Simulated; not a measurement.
### Question
MgTe (zinc blende, F-43m) is relaxed with plane-wave PAW PBE. What lattice parameters of the conventional cell result?

### Answer
a = 6.509 Å.

### Question
Is it a metal or does it have a gap at this level?

### Answer
A gap of 2.33 eV, direct.

Measured, for comparison: gap (eV) 3.67 [0 K or low temperature; 2 K; as given in arXiv:1206.3780] against 2.33 (no spin–orbit coupling). The calculation is for a static lattice.

The PBE relaxation kept the symmetry of its start. Spin–orbit coupling is left out wherever it is not named.

Potentials: the later of the program's two PAW sets.
